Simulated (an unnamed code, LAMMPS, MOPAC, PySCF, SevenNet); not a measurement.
How well does each level of theory give the lattice parameter a of rock-salt NaCl?

Reference value: 5.569 Å (measured, static lattice: zero-point anharmonic expansion removed; as tabulated in Mejia-Rodriguez and Trickey (2018), arXiv:1807.09216).

| level (code) | value (Å) | error (%) |
|---|---|---|
| ionic model tosi-fumi1964 (rigid ions, LAMMPS) | 5.618 | +0.88 |
| PM7 semi-empirical Hartree-Fock (MOPAC) | 5.599 | +0.54 |
| SevenNet-0 | 5.688 | +2.14 |
| LDA (unnamed code) | 5.464 | -1.89 |
| PBE (unnamed code) | 5.696 | +2.28 |
| r²SCAN (unnamed code) | 5.608 | +0.70 |
| HSE06 (unnamed code) | 5.653 | +1.51 |
| PBE0 (unnamed code) | 5.649 | +1.44 |
| Hartree–Fock (unnamed code) | 5.776 | +3.72 |
| MP2 (PySCF) | 5.621 ± 0.02 | +0.93 |
| CCSD (PySCF) | 5.626 ± 0.02 | +1.02 |
| CCSD(T) (PySCF) | 5.608 ± 0.02 | +0.70 |

Leaving aside ionic model tosi-fumi1964 (such potentials are often fitted to it): Closest of the ranked levels: PM7 semi-empirical Hartree-Fock (MOPAC) (+0.54 %), but its lead over r²SCAN and CCSD(T) (+0.70 % each) is too small to rank them: it lies within the bar of CCSD(T), and the size of PM7's supercell (54 atoms) can shift its value by as much. Farthest off among them: Hartree–Fock (+3.72 %). No level tried lands within 0.3 %.

A ± on a computed value is a rough bar: the spread of its extrapolation, a floor set from checks against published values, or a statistical error. PM7 semi-empirical Hartree-Fock (MOPAC): the method was fitted mainly to molecules. PM7 semi-empirical Hartree-Fock (MOPAC): the run uses a supercell at the zone centre in place of a k mesh. Cutoffs and k meshes differ between the levels. The unnamed code's density-functional and Hartree–Fock values are scalar-relativistic unless marked +SOC, with PAW data made under PBE.

Empirical potentials (ionic model tosi-fumi1964) are fitted to chosen data: where that held the value shown, agreement is built in, and what lay outside the fit can be far off. Machine-learned potentials (SevenNet-0) are trained on DFT data: a solid inside that data is no test of them.

Differences are worked out from the printed values.

The unnamed code is an electronic-structure program.
